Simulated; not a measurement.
YGa in space group Cmcm (No. 63; Y on 4c, Ga on 4c), DFT-PBE with PAW potentials, all energies at zero smearing, with the estimated change up to a 700 eV cutoff added, with one set of potentials and settings (totals compare only within such a set). Cell of 4 atoms (2 Y, 2 Ga): -15266.075 eV.

```csv
element,reference phase,E (eV/atom)
Y,"P6_3/mmc, 2 atoms in the cell",-3848.6668
Ga,"Cmce, 4 atoms in the cell",-3783.0209
```

Formation energy per atom, worked out: (-15266.075 − 2×(-3848.6668) − 2×(-3783.0209))/4 = -0.675 eV/atom (-65 kJ per mol of atoms), at 0 K, without zero-point energy or fitted corrections.

Measured, for comparison: ΔH_f (eV/atom) -0.74 [room temperature; 298 K; as given in Amanda Wang, Ryan Kingsbury, Matthew McDermott et al., Scientific Reports (2021), doi:10.1038/s41598-021-94550-5] against -0.67. The calculation is for a static lattice.

The workflow started from an entry of the Crystallography Open Database (COD). Its standing as an ambient phase is unchecked. Symmetry was held in the PBE relaxation; its stability against distortions is not shown here. No spin polarisation was allowed. The references are the lowest solids computed at this level, not always the standard phases.

Potentials: the later of the program's two PAW sets.
